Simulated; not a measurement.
MgSe (rock salt, Fm-3m) is relaxed with the unnamed program at the PBEsol level (PAW). What lattice parameters of the conventional cell result?

a = 5.450 Å.

Is it a metal or does it have a gap at this level?

A gap of 1.78 eV, indirect.

Measured, for comparison: a (Å) 5.460 [room temperature; as given in M J Lucero, T M Henderson, G E Scuseria, Journal of Physics Condensed Matter (2012), arXiv:1111.4515] against 5.450. The calculation is for a static lattice.

The PBEsol relaxation kept the symmetry of its start. Scalar-relativistic: spin–orbit coupling is off unless named, which matters more the heavier the elements.

Potentials: the later of the program's two PAW sets.
